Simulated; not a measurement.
Q: TiPbO3 (cubic perovskite, space group No. 221) is relaxed with PBE (plane waves, PAW). What lattice parameters of the conventional cell result?

A: a = 3.967 Å.

Q: Is it a metal or does it have a gap at this level?

A: A gap of 1.66 eV.

Measured, for comparison: a (Å) 3.930 [0 K or low temperature; 0 K; as given in D. I. Bilc, R. Orlando, R. Shaltaf et al., Physical Review B (2008), arXiv:0805.0753] against 3.967. The calculation is for a static lattice.

Space group Pm-3m (cubic perovskite). This is a known high-temperature phase of the composition, computed here at zero pressure and temperature. Symmetry was held in the PBE relaxation. At this level the phase is dynamically unstable (imaginary phonons). No spin polarisation was allowed. Scalar-relativistic: spin–orbit coupling is off unless named, which matters more the heavier the elements.

Potentials: the later of the program's two PAW sets.
